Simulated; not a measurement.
# Al₂H₂ (singlet): correlated methods under varied settings at distance Al1–H3 = 5.386 Å

Aim: run Al₂H₂ (singlet) at one geometry under a spread of methods and options, and see what each costs and gives.

Method: the settings change from run to run; program: unnamed code, Gaussian basis.

20 further runs of the same task are left out: 13 that didn't finish, 7 set aside as unsound or not needed.

## (1) What is computed

The geometry derives from a PBE0/def2-TZVP stationary point (not a proven minimum). One bond is set to the value named and the two fragments are kept rigid.

4 atoms, charge 0, spin multiplicity 1.

Atoms are counted from 1 here; the program's logs count them from 0.

Bond lengths: Al1–Al2 2.635 Å, Al2–H4 1.622 Å. Angles: Al1–Al2–H4 120.2°.

## (2) CASCI(4,3)/6-31G

Input file in.yaml:

```yaml
crystal:
  periodic: [false, false, false]
  atoms:
    - {symbol: Al, position_ang: [0.000000, -0.207695, 1.267700]}
    - {symbol: Al, position_ang: [0.000000, 0.099313, -1.349078]}
    - {symbol: H, position_ang: [0.000000, 4.099390, 4.501585]}
    - {symbol: H, position_ang: [0.000000, -1.198089, -2.323205]}
basis:
  gaussian: {orbitals: 6-31G}
correlation: {active_space: {window: {electrons: 4, orbitals: 3}, fixed_orbitals: true, states: [{multiplicity: 1, weights: [1, 1, 1]}], root: 1}}
```

Command:

```console
$ dft run in.yaml --threads 1 --pin off --events-out ev --progress --plain --max-ram 2393MiB
```

Log:

```text
Functional definition: HF
  name "HF"
  cite "Fock, Z. Phys. 61, 126 (1930) doi:10.1007/BF01340294"
  parent pbe
  exchange = exact_x
  correlation = 0
593 factors; integrals over basis functions are off by at most 1.9e-7 eV
mean field evaluation 1: about -13185.4216 eV, gradient 1.3e1 eV
mean field evaluation 2: about -13185.4220 eV, gradient 1.3e1 eV
mean field evaluation 4: about -13185.8537 eV, gradient 1.1e1 eV
mean field evaluation 8: about -13179.0283 eV, gradient 1.1e1 eV
mean field evaluation 16: about -13188.0194 eV, gradient 4.3e-2 eV
mean field evaluation 32: about -13187.5651 eV, gradient 2.2e0 eV
mean field evaluation 64: about -13188.0188 eV, gradient 1.5e-1 eV
mean field -13188.01945083 eV, -484.6507756574 hartree, gradient 9.2e-6 eV, S^2 0.000000; 5 other end points of the search recorded, 0 dependent functions left out
reference -13188.01945083 eV, -484.6507756574 hartree; 14, 14 occupied and 16, 16 virtual orbitals, 593 factors
state -13191.04371797 eV, -484.7619154249 hartree
state -13188.88857437 eV, -484.6827153583 hartree
state -13186.62945526 eV, -484.5996942625 hartree
Total energy: -13188.88857437 eV, -484.6827153583 hartree
```

Wall time 0.42 s (1 thread of Arm Neoverse V1, shared host).

From the report: 9 determinants; active occupations (of the averaged states) 1.65, 1.33, 1.02.

## (3) MRCISD+Q(relaxed)(2,7)/6-31G

in.yaml: that of step 2 with these lines changed.

```diff
@@ -9,2 +9,3 @@
   gaussian: {orbitals: 6-31G}
-correlation: {active_space: {window: {electrons: 4, orbitals: 3}, fixed_orbitals: true, states: [{multiplicity: 1, weights: [1, 1, 1]}], root: 1}}
+correlation: {method: fic_mrcisd_q_relaxed, electrons: outside_noble_gas, active_space: {window: {electrons: 2, orbitals: 7}}}
+scf: {lower_state_search: full}
```

The command is unchanged.

Log, shortened:

```text
Functional definition: HF
  name "HF"
  cite "Fock, Z. Phys. 61, 126 (1930) doi:10.1007/BF01340294"
  parent pbe
[...]
340 factors; integrals over basis functions are off by at most 1.8e-4 eV
[...]
mean field -13188.01945721 eV, -484.6507758917 hartree, gradient 8.5e-6 eV, S^2 0.000000; 5 other end points of the search recorded, 0 dependent functions left out; unrestricted orbitals would lower it
reference -13188.01945721 eV, -484.6507758917 hartree; 14, 14 occupied and 16, 16 virtual orbitals, 340 factors
state -13191.74343949 eV, -484.7876297163 hartree
contracted CI cycle   1: correlation 0.00000000 eV, 0.0000000000 hartree, residual 7.24e0 eV
contracted CI cycle   2: correlation -1.88467841 eV, -0.0692606541 hartree, residual 1.70e0 eV
contracted CI cycle   3: correlation -2.04009686 eV, -0.0749721768 hartree, residual 6.45e-1 eV
contracted CI cycle   4: correlation -2.06466764 eV, -0.0758751362 hartree, residual 3.06e-1 eV
[...]
contracted CI cycle   7: correlation -2.07423646 eV, -0.0762267839 hartree, residual 7.07e-2 eV
contracted CI cycle   8: correlation -2.07449817 eV, -0.0762364016 hartree, residual 3.11e-2 eV
contracted CI cycle   9: correlation -2.07455012 eV, -0.0762383108 hartree, residual 1.62e-2 eV
contracted CI cycle  10: correlation -2.07456540 eV, -0.0762388722 hartree, residual 8.48e-3 eV
contracted CI cycle  11: correlation -2.07456944 eV, -0.0762390207 hartree, residual 4.31e-3 eV
contracted CI cycle  12: correlation -2.07457035 eV, -0.0762390542 hartree, residual 2.15e-3 eV
contracted CI cycle  13: correlation -2.07457055 eV, -0.0762390616 hartree, residual 1.02e-3 eV
state -13191.74343807 eV, -484.7876296643 hartree; corrected -13194.08839868 eV, -484.8738053773 hartree
state -13191.74343949 eV, -484.7876297163 hartree; corrected -13194.08847362 eV, -484.8738081312 hartree
[...]
WARN: 5 active orbitals are nearly empty or full. The corrections depend on them more than the energy does, and are more stable in an active space without them
Total energy: -13194.08847362 eV, -484.8738081312 hartree
```

Run time: 17 s. Hardware: 1 thread of Arm Neoverse V1, shared host.

From the report: 49 determinants; active occupations 1.03, 0.97, 0.00, 0.00, 0.00, 0.00, 0.00. The report marks this result as in doubt.

## (4) MRCISD+Q(4,2)/6-31G

in.yaml: that of step 3 with these lines changed.

```diff
@@ -9,3 +9,3 @@
   gaussian: {orbitals: 6-31G}
-correlation: {method: fic_mrcisd_q_relaxed, electrons: outside_noble_gas, active_space: {window: {electrons: 2, orbitals: 7}}}
+correlation: {method: fic_mrcisd_q, electrons: valence, active_space: {window: {electrons: 4, orbitals: 2}}}
 scf: {lower_state_search: full}
```

The command is unchanged.

Log, shortened:

```text
Functional definition: HF
  name "HF"
  cite "Fock, Z. Phys. 61, 126 (1930) doi:10.1007/BF01340294"
  parent pbe
[...]
340 factors; integrals over basis functions are off by at most 1.8e-4 eV
[...]
mean field -13188.01945721 eV, -484.6507758917 hartree, gradient 8.5e-6 eV, S^2 0.000000; 5 other end points of the search recorded, 0 dependent functions left out; unrestricted orbitals would lower it
reference -13188.01945721 eV, -484.6507758917 hartree; 14, 14 occupied and 16, 16 virtual orbitals, 340 factors
state -13188.01945721 eV, -484.6507758917 hartree
contracted CI cycle   1: correlation 0.00000000 eV, 0.0000000000 hartree, residual 8.99e0 eV
contracted CI cycle   2: correlation -3.75661491 eV, -0.1380530517 hartree, residual 3.07e0 eV
contracted CI cycle   3: correlation -4.47145070 eV, -0.1643227823 hartree, residual 2.35e0 eV
contracted CI cycle   4: correlation -4.72853573 eV, -0.1737704830 hartree, residual 8.52e-1 eV
[...]
contracted CI cycle  11: correlation -4.77202267 eV, -0.1753685985 hartree, residual 1.22e-2 eV
contracted CI cycle  12: correlation -4.77202894 eV, -0.1753688291 hartree, residual 5.96e-3 eV
contracted CI cycle  13: correlation -4.77203034 eV, -0.1753688802 hartree, residual 2.54e-3 eV
contracted CI cycle  14: correlation -4.77203058 eV, -0.1753688892 hartree, residual 1.02e-3 eV
contracted CI cycle  15: correlation -4.77203062 eV, -0.1753688908 hartree, residual 4.41e-4 eV
contracted CI cycle  16: correlation -4.77203064 eV, -0.1753688913 hartree, residual 2.74e-4 eV
contracted CI cycle  17: correlation -4.77203064 eV, -0.1753688914 hartree, residual 1.56e-4 eV
contracted CI cycle  18: correlation -4.77203064 eV, -0.1753688915 hartree, residual 7.87e-5 eV
contracted CI cycle  19: correlation -4.77203064 eV, -0.1753688915 hartree, residual 2.88e-5 eV
state -13188.01945721 eV, -484.6507758917 hartree; corrected -13196.59481912 eV, -484.9659146295 hartree
WARN: 2 active orbitals are nearly empty or full. The corrections depend on them more than the energy does, and are more stable in an active space without them
Total energy: -13196.59481912 eV, -484.9659146295 hartree
```

It took 1.2 s on 1 thread of Arm Neoverse V1, shared host.

From the report: 1 determinant; active occupations 2.00, 2.00. The report marks this result as in doubt.

## (5) CCSDT(Q) on UHF/6-31G

Input file in.yaml:

```yaml
crystal:
  periodic: [false, false, false]
  atoms:
    - {symbol: Al, position_ang: [0.000000, -0.207695, 1.267700]}
    - {symbol: Al, position_ang: [0.000000, 0.099313, -1.349078]}
    - {symbol: H, position_ang: [0.000000, 4.099390, 4.501585]}
    - {symbol: H, position_ang: [0.000000, -1.198089, -2.323205]}
basis:
  gaussian: {orbitals: 6-31G, point_charges: [{charge: 0.50, position_ang: [4.474, -0.198, -0.262]}]}
magnetization: {spin_polarized: true, initial_magnetization: 0}
hamiltonian: {pseudopotentials: {relativity: scalar}}
correlation: {method: ccsdt_q, electrons: outside_noble_gas}
scf: {omitted_lower_state_checks: [cluster_reference]}
```

The command is unchanged.

Log, shortened:

```text
Functional definition: HF
  name "HF"
  cite "Fock, Z. Phys. 61, 126 (1930) doi:10.1007/BF01340294"
  parent pbe
[...]
593 factors; integrals over basis functions are off by at most 1.9e-7 eV
[...]
mean field -13213.47287175 eV, -485.5861716231 hartree, gradient 2.6e-6 eV, S^2 1.457073; 16 other end points of the search recorded, 0 dependent functions left out
10 core orbitals not correlated: weight in the atoms' cores, before any rotation towards them, 1.000 or more for the frozen orbitals, at most 0.000 for the correlated occupied ones
reference -13213.47287175 eV, -485.5861716231 hartree; 4, 4 occupied and 16, 16 virtual orbitals, 593 factors
second order -1.25618379 eV of doubles, -0.00000000 eV of singles
cycle   1  -1.65287106 eV  change   -4.0e-1 eV  update   8.7e-2
[...]
cycle  12  -2.31906557 eV  change    3.9e-7 eV  update   9.5e-7
perturbative correction -0.01546612 eV, -0.0005683694 hartree
Total energy: -13215.80740344 eV, -485.6719640804 hartree
Relativity: scalar
Checks for a lower state left out: cluster_reference
```

Wall time 6.5 s (1 thread of Arm Neoverse V1, shared host).

From the report: ⟨S²⟩ of the determinant 1.457 (pure singlet: 0.00); correlation -2.3345 eV; T1 0.255; largest double amplitude 0.17. The determinant is far from a pure spin state, so its energy mixes those of several spin states (harmless only where they are near-degenerate, as at dissociation).

## (6) CCSD/def2-mTZVP

Input file in.yaml:

```yaml
crystal:
  periodic: [false, false, false]
  atoms:
    - {symbol: Al, position_ang: [0.000000, -0.207695, 1.267700]}
    - {symbol: Al, position_ang: [0.000000, 0.099313, -1.349078]}
    - {symbol: H, position_ang: [0.000000, 4.099390, 4.501585]}
    - {symbol: H, position_ang: [0.000000, -1.198089, -2.323205]}
basis:
  gaussian: {orbitals: def2-mTZVP}
magnetization: {spin_polarized: true, initial_magnetization: 0}
hamiltonian: {xc: {name: r2SCAN}}
correlation: {method: ccsd, electrons: valence}
```

The command is unchanged.

Log, shortened:

```text
Functional definition: r2SCAN
  name "r2SCAN"
  cite "Furness, Kaplan, Ning, Perdew & Sun, J. Phys. Chem. Lett. 11, 8208 (2020) doi:10.1021/acs.jpclett.0c02405"
  cite "Furness, Kaplan, Ning, Perdew & Sun, J. Phys. Chem. Lett. 11, 9248 (2020) doi:10.1021/acs.jpclett.0c03077"
  parent r2scan
[...]
458 factors; integrals over basis functions are off by at most 6.0e-4 eV
[...]
mean field -13219.55571221 eV, -485.8097118870 hartree, gradient 4.1e-9 eV, S^2 1.053355; 17 other end points of the search recorded, 0 dependent functions left out
10 core orbitals not correlated: weight in the atoms' cores, before any rotation towards them, 1.000 or more for the frozen orbitals, at most 0.000 for the correlated occupied ones
reference -13192.91000643 eV, -484.8305002607 hartree; 4, 4 occupied and 36, 36 virtual orbitals, 458 factors
second order -2.17712560 eV of doubles, -0.14902993 eV of singles
cycle   1  -2.72309161 eV  change   -4.0e-1 eV  update   7.5e-2
[...]
cycle  20  -2.98783816 eV  change    3.8e-6 eV  update   7.7e-6
Total energy: -13195.89784459 eV, -484.9403012878 hartree
```

Run time: 46 s. Hardware: 1 thread of Arm Neoverse V1, shared host.

From the report: ⟨S²⟩ of the determinant 1.053 (pure singlet: 0.00); correlation -2.9878 eV; T1 0.024; largest double amplitude 0.09. The determinant is far from a pure spin state, so its energy mixes those of several spin states (harmless only where they are near-degenerate, as at dissociation). The orbitals are Kohn-Sham ones, so correlation energy and T1 don't compare with those on Hartree-Fock orbitals.

## (7) The runs in one table

Where basis and cores are those of an earlier FCI/6-31G run (-13194.1441 eV), and the state is the same kind, the miss against it is given. † marks a result that the program doubts.

```
                                                        level         correlated  functions  energy (eV)  from FCI (meV)    time
              CASCI(4,3)/6-31G (excited root 1 of an average)                            30  -13188.8886                  0.42 s
                               MRCISD+Q(relaxed)(2,7)/6-31G †  outside noble gas         30  -13194.0885            55.6    17 s
                                        MRCISD+Q(4,2)/6-31G †            valence         30  -13196.5948                   1.2 s
CCSDT(Q) on UHF/6-31G (beside a point charge, relativity set)  outside noble gas         30  -13215.8074                   6.5 s
                         CCSD/def2-mTZVP (on r2SCAN orbitals)            valence         50  -13195.8978                    46 s
```

## (8) Results

```
quantity                                                    value
    runs                                                        5
quickest  CASCI(4,3)/6-31G (excited root 1 of an average), 0.42 s
 slowest               CCSD/def2-mTZVP (on r2SCAN orbitals), 46 s
```

**Reading.** Total energies in different bases, with other cores or another treatment of relativity can't be set against each other. CCSD/def2-mTZVP (on r2SCAN orbitals) took 110 times as long as CASCI(4,3)/6-31G (excited root 1 of an average); the jobs differ in more than the method.
